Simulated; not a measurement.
### Question
SrO (rock salt, Fm-3m) is relaxed with PBEsol (plane waves, PAW). What lattice parameters of the conventional cell result?

### Answer
a = 5.122 Å.

### Question
Is it a metal or does it have a gap at this level?

### Answer
A gap of 3.20 eV, indirect.

Measured, for comparison: a (Å) 5.160 [room temperature; 300 K; as given in Juan A. Santana, Jaron T. Krogel, Paul R. C. Kent et al., The Journal of Chemical Physics (2016), arXiv:1608.06321] against 5.122. The calculation is for a static lattice.

The PBEsol relaxation kept the symmetry of its start. Spin–orbit coupling is left out wherever it is not named.

Potentials: the later of the program's two PAW sets.
